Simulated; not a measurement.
Question: BeO (wurtzite, space group No. 186) is relaxed with PBEsol in a plane-wave PAW code. What lattice parameters of the conventional cell result?

Answer: a = 2.693 Å, c = 4.373 Å.

Question: Give the free coordinates with the occupied sites.

Answer: In one choice of origin and axes:

```csv
atom,site,symmetry,x,y,z
Be,2b,3m.,0.6667,0.3333,0.4999
O,2b,3m.,0.3333,0.6667,0.3776
```

Question: Is it a metal or does it have a gap at this level?

Answer: A gap of 7.51 eV, direct.

Measured, for comparison: gap (eV) 11.29 [Γ/Γ; static lattice; as given in Anna Miglio, Véronique Brousseau-Couture, Emile Godbout et al., npj Computational Materials (2020), arXiv:2011.12765] against 7.51; HSE06 9.55. The calculation is for a static lattice.

Space group P6_3mc (wurtzite). The PBEsol relaxation kept the symmetry of its start.

Potentials: the earlier of the program's two PAW sets. The files were generated under PBE; for other functionals the program regenerates the frozen cores, and for LDA and PBEsol the local potential too.
